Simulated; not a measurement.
According to LDA in a plane-wave PAW code, Nb3Sn in the A15 (Cr3Si type) structure (Pm-3n) relaxes to a = 5.221 Å. Its formation energy from the elements is -0.21 eV/atom, with no fitted shifts.

Electronic character: metallic (no gap).

The bulk modulus is 185 GPa. The relaxed-ion elastic constants in GPa are C11 = 282, C12 = 137, C44 = 35.5. The elastic constants imply a Debye temperature near 291 K. The highest mode at Γ lies at 213 cm⁻¹.

Measured, for comparison: a (Å) 5.289 [temperature not stated; as given in arXiv:2406.00817] against 5.221; B₀ (GPa) 165 [0 K or low temperature; 4 K; as given in Z. W. Lu, Barry M. Klein, Physical Review Letters (1997), arXiv:cond-mat/9704251] against 185; K_Hill (GPa) 160 [room temperature; 300 K; as given in Z. W. Lu, Barry M. Klein, Physical Review Letters (1997), arXiv:cond-mat/9704251] against 186. The calculation is for a static lattice.

Symmetry was held in the LDA relaxation. The run is not spin-polarised. As this level gives no gap, shear constants depend on the k-mesh and smearing (Fermi–Dirac, 0.1 eV here). As this level gives no gap, phonon frequencies hold no LO–TO term and depend on the k-mesh and smearing (Fermi–Dirac, 0.1 eV here). The references are the lowest solids computed at this level, not always the standard phases. Scalar-relativistic: spin–orbit coupling is off unless named, which matters more the heavier the elements.

Potentials: the later of the program's two PAW sets.
